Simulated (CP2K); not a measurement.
# C2H3FO (acetyl fluoride): PBE0/TZV2P-MOLOPT-PBE0-GTH (core potential)

What is the energy change on altering one bond length of C2H3FO (acetyl fluoride) at PBE0/TZV2P-MOLOPT-PBE0-GTH (core potential)? 

The results are computed with CP2K 2026.2.

**Experimental background.**

NIST CCCBDB quotes, for the gas: dipole moment 2.96 D.

How close the calculation comes is told below.

## Step 1: The system as given

C2H3FO: 7 atoms, total charge 0, spin state singlet. SMILES: `CC(=O)F`. The shape is that of a PBE0-D4/def2-TZVP optimisation.

Bond lengths: C1–C2 1.488 Å, C2–O3 1.179 Å, C2–F4 1.351 Å, C1–H5 1.087 Å, C1–H6 1.092 Å, C1–H7 1.092 Å. Angles: C1–C2–O3 129.2°, C1–C2–F4 110.5°, O3–C2–F4 120.2°, C2–C1–H5 109.9°, C2–C1–H6 109.4°, C2–C1–H7 109.4°, H5–C1–H6 110.4°, H5–C1–H7 110.4°, H6–C1–H7 107.3°.

## Step 2: A single-point energy at PBE0/TZV2P-MOLOPT-PBE0-GTH (core potential)

File run.inp:

```
&global
  project run
  run_type ENERGY
  print_level MEDIUM
&end global

&force_eval
  method QUICKSTEP
  &dft
    basis_set_file_name BASIS_MOLOPT_UZH
    basis_set_file_name BASIS_ADMM_UZH
    potential_file_name POTENTIAL_UZH
    charge 0
    multiplicity 1
    ! Quickstep
    &qs
      method GPW
      eps_default 1.0E-10
    &end qs
    &mgrid
      cutoff 400
      rel_cutoff 50
      ngrids 4
    &end mgrid
    &poisson
      periodic NONE
      poisson_solver MULTIPOLE
    &end poisson
    &scf
      scf_guess ATOMIC
      eps_scf 1.0E-06
      max_scf 150
      added_mos 10
      &diagonalization
        algorithm STANDARD
      &end diagonalization
      &mixing
        method DIRECT_P_MIXING
        alpha 0.4
      &end mixing
    &end scf
    ! exchange and correlation
    &xc
      &xc_functional
        &pbe
          scale_x 0.75
          scale_c 1.0
        &end pbe
      &end xc_functional
      ! exact exchange
      &hf
        fraction 0.25
        &screening
          eps_schwarz 1.0E-09
          screen_on_initial_p F
        &end screening
        &interaction_potential
          potential_type COULOMB
        &end interaction_potential
        &memory
          max_memory 1050
        &end memory
      &end hf
    &end xc
    &auxiliary_density_matrix_method
      admm_type ADMMS
      exch_correction_func PBEX
    &end auxiliary_density_matrix_method
    ! extra output
    &print
      &moments
        periodic F
        reference COM
        max_moment 1
      &end moments
      &mo ON
        energies T
        occupation_numbers T
        ndigits 6
        &each
          qs_scf 0
        &end each
        add_last NUMERIC
      &end mo
      &hirshfeld OFF
      &end hirshfeld
    &end print
  &end dft
  &subsys
    ! vacuum box
    &cell
      abc [angstrom] 10 8.7 10.2
      periodic NONE
    &end cell
    &coord
      C      5.812690     4.275415     5.680010
      C      4.632490     4.226015     4.775790
      O      3.491970     4.094675     5.044600
      F      5.016690     4.357995     3.486970
      H      5.492700     4.168465     6.713030
      H      6.508030     3.477225     5.413200
      H      6.337090     5.222775     5.540980
    &end coord
    &kind C
      basis_set ORB TZV2P-MOLOPT-PBE0-GTH-q4
      basis_set AUX_FIT admm-tzp-q4
      potential GTH-PBE0-q4
    &end kind
    &kind O
      basis_set ORB TZV2P-MOLOPT-PBE0-GTH-q6
      basis_set AUX_FIT admm-tzp-q6
      potential GTH-PBE0-q6
    &end kind
    &kind F
      basis_set ORB TZV2P-MOLOPT-PBE0-GTH-q7
      basis_set AUX_FIT admm-tzp-q7
      potential GTH-PBE0-q7
    &end kind
    &kind H
      basis_set ORB TZV2P-MOLOPT-PBE0-GTH-q1
      basis_set AUX_FIT admm-tzp-q1
      potential GTH-PBE0-q1
    &end kind
  &end subsys
&end force_eval
```

Started as:

```bash
$ OMP_NUM_THREADS=1 cp2k.psmp -i run.inp -o run.out
```

Log:

```text
CP2K| version string:                                       CP2K version 2026.2
[...]
 GLOBAL| Method name                                                        CP2K
[...]
 GLOBAL| Run type                                                         ENERGY
[...]
 DFT| Spin restricted Kohn-Sham (RKS) calculation                            RKS
 DFT| Multiplicity                                                             1
[...]
 DFT| Charge                                                                   0
[...]
 FUNCTIONAL| PBE:
 QS| Method:                                                                 GPW
[...]
 QS| Density cutoff [a.u.]:                                                200.0
[...]
 QS| Relative density cutoff [a.u.]:                                        25.0
[...]
                             - Atoms:                                          7
[...]
                             - Spherical basis functions:                    158
[...]
 Number of electrons:                                                         24
[...]
     1 P_Mix/Diag. 0.40E+00    3.1     2.56521581       -50.5565324596 -5.06E+01
[...]
    16 DIIS/Diag.  0.55E-06    1.8     0.00000023       -53.3841192276 -6.15E-12
  *** SCF run converged in    16 steps ***
[...]
  Overlap energy of the core charge distribution:               0.00000232198025
  Self energy of the core charge distribution:               -137.51731269981420
  Core Hamiltonian energy:                                     39.74914674121774
  Hartree energy:                                              57.04857614053162
  Exchange-correlation energy:                                 -9.74080211145519
  Hartree-Fock Exchange energy:                                -2.92372962004724
  Total energy:                                               -53.38411922758702
[...]
                     Mulliken Population Analysis
 #  Atom  Element  Kind  Atomic population                           Net charge
       1     C        1          4.149289                             -0.149289
       2     C        1          3.672918                              0.327082
       3     O        2          6.193564                             -0.193564
       4     F        3          7.238679                             -0.238679
       5     H        4          0.913548                              0.086452
       6     H        4          0.915901                              0.084099
       7     H        4          0.916102                              0.083898
 # Total charge                             24.000000                 -0.000000
[...]
  Dipole moment [Debye]
    X=  0.2674277E+01 Y=  0.1641247E+00 Z=  0.1366542E+01  Total=      3.0076783
 ENERGY| Total FORCE_EVAL ( QS ) energy [hartree]            -53.384119227587021
[...]
```

Wall time 32 s (1 thread of Arm Neoverse V2, shared host); peak memory 0.86 GiB.

## Step 3: The distorted shape at the same level

File mol.inp:

```
&GLOBAL
  PROJECT_NAME mol
  RUN_TYPE ENERGY
  PRINT_LEVEL MEDIUM
&END GLOBAL

&FORCE_EVAL
  METHOD QS
  &DFT
    BASIS_SET_FILE_NAME BASIS_MOLOPT_UZH
    BASIS_SET_FILE_NAME BASIS_ADMM_UZH
    POTENTIAL_FILE_NAME POTENTIAL_UZH
    &QS
      METHOD GPW
      EPS_DEFAULT 1.0E-10
    &END QS
    &MGRID
      CUTOFF 400
      REL_CUTOFF 50
      NGRIDS 4
    &END MGRID
    &POISSON
      PERIODIC NONE
      POISSON_SOLVER MULTIPOLE
    &END POISSON
    &SCF
      SCF_GUESS ATOMIC
      EPS_SCF 1.0E-06
      MAX_SCF 80
      ADDED_MOS 3
      &DIAGONALIZATION
        ALGORITHM STANDARD
      &END DIAGONALIZATION
      &MIXING
        METHOD DIRECT_P_MIXING
        ALPHA 0.4
      &END MIXING
    &END SCF
    &XC
      &XC_FUNCTIONAL
        &PBE
          SCALE_X 0.75
          SCALE_C 1.0
        &END PBE
      &END XC_FUNCTIONAL
      &HF
        FRACTION 0.25
        &SCREENING
          EPS_SCHWARZ 1.0E-09
        &END SCREENING
        &MEMORY
          MAX_MEMORY 1050
        &END MEMORY
      &END HF
    &END XC
    &AUXILIARY_DENSITY_MATRIX_METHOD
      ADMM_TYPE ADMMS
      EXCH_CORRECTION_FUNC PBEX
    &END AUXILIARY_DENSITY_MATRIX_METHOD
    &PRINT
      &MOMENTS
        PERIODIC F
        REFERENCE COM
        MAX_MOMENT 1
      &END MOMENTS
      &MO ON
        ENERGIES T
        OCCUPATION_NUMBERS T
        NDIGITS 6
        &EACH
          QS_SCF 0
        &END EACH
        ADD_LAST NUMERIC
      &END MO
      &HIRSHFELD OFF
      &END HIRSHFELD
    &END PRINT
  &END DFT
  &SUBSYS
    &CELL
      ABC 10.2 9 10.2
      PERIODIC NONE
    &END CELL
    &COORD
      C      0.276708     0.254507     0.523683
      C     -0.903492     0.205107    -0.380537
      O     -2.044012     0.073767    -0.111727
      F     -0.519292     0.337087    -1.669357
      H     -0.043282     0.147557     1.556703
      H      1.180650    -0.783140     0.176830
      H      0.801108     1.201867     0.384653
    &END COORD
    &TOPOLOGY
      &CENTER_COORDINATES
      &END CENTER_COORDINATES
    &END TOPOLOGY
    &KIND C
      BASIS_SET ORB TZV2P-MOLOPT-PBE0-GTH-q4
      BASIS_SET AUX_FIT admm-tzp-q4
      POTENTIAL GTH-PBE0-q4
    &END KIND
    &KIND O
      BASIS_SET ORB TZV2P-MOLOPT-PBE0-GTH-q6
      BASIS_SET AUX_FIT admm-tzp-q6
      POTENTIAL GTH-PBE0-q6
    &END KIND
    &KIND F
      BASIS_SET ORB TZV2P-MOLOPT-PBE0-GTH-q7
      BASIS_SET AUX_FIT admm-tzp-q7
      POTENTIAL GTH-PBE0-q7
    &END KIND
    &KIND H
      BASIS_SET ORB TZV2P-MOLOPT-PBE0-GTH-q1
      BASIS_SET AUX_FIT admm-tzp-q1
      POTENTIAL GTH-PBE0-q1
    &END KIND
  &END SUBSYS
&END FORCE_EVAL
```

Started as:

```bash
$ OMP_NUM_THREADS=1 cp2k.psmp mol.inp > mol.out
```

Log, shortened:

```text
CP2K| version string:                                       CP2K version 2026.2
[...]
 GLOBAL| Method name                                                        CP2K
[...]
 GLOBAL| Run type                                                         ENERGY
[...]
 DFT| Spin restricted Kohn-Sham (RKS) calculation                            RKS
 DFT| Multiplicity                                                             1
[...]
 DFT| Charge                                                                   0
[...]
 FUNCTIONAL| PBE:
 QS| Method:                                                                 GPW
[...]
 QS| Density cutoff [a.u.]:                                                200.0
[...]
 QS| Relative density cutoff [a.u.]:                                        25.0
[...]
                             - Atoms:                                          7
[...]
                             - Spherical basis functions:                    158
[...]
 Number of electrons:                                                         24
[...]
     1 P_Mix/Diag. 0.40E+00    3.3     1.85716404       -50.5885233636 -5.06E+01
[...]
    16 DIIS/Diag.  0.33E-06    2.0     0.00000020       -53.3457066857 -1.98E-12
  *** SCF run converged in    16 steps ***
[...]
  Overlap energy of the core charge distribution:               0.00000198403926
  Self energy of the core charge distribution:               -137.51731269981420
  Core Hamiltonian energy:                                     39.50525919078451
  Hartree energy:                                              57.23713864733476
  Exchange-correlation energy:                                 -9.67256610096640
  Hartree-Fock Exchange energy:                                -2.89822770702925
  Total energy:                                               -53.34570668565134
[...]
                     Mulliken Population Analysis
 #  Atom  Element  Kind  Atomic population                           Net charge
       1     C        1          4.189321                             -0.189321
       2     C        1          3.675327                              0.324673
       3     O        2          6.189755                             -0.189755
[...]
  Dipole moment [Debye]
    X=  0.2623614E+01 Y=  0.2016366E+00 Z=  0.1372039E+01  Total=      2.9675742
 ENERGY| Total FORCE_EVAL ( QS ) energy [hartree]            -53.345706685651344
[...]
```

Run time: 35 s. Hardware: 1 thread of Arm Neoverse V2, shared host; peak memory 0.93 GiB.

## Step 4: What came out

Level: PBE0/TZV2P-MOLOPT-PBE0-GTH (core potential).

```
                                                         quantity         value
                                        first shape: total energy  -53.38412 Eh
                                       first shape: dipole moment        3.01 D
                                         first shape: HOMO energy      -8.94 eV
                                         first shape: LUMO energy      -0.38 eV
                                       first shape: HOMO–LUMO gap       8.57 eV
                                    distorted shape: total energy  -53.34571 Eh
                                   distorted shape: dipole moment        2.97 D
                                     distorted shape: HOMO energy      -8.95 eV
                                     distorted shape: LUMO energy      -0.83 eV
                                   distorted shape: HOMO–LUMO gap       8.12 eV
energy change with the C1–H6 bond stretched from 1.092 to 1.419 Å      1.045 eV
```

With the C1–H6 bond stretched from 1.092 to 1.419 Å the energy rises by 1.05 eV (101 kJ/mol). The measured dipole moment is 2.96 D (NIST CCCBDB); the computed value is 0.05 D (1.6 %) too high.
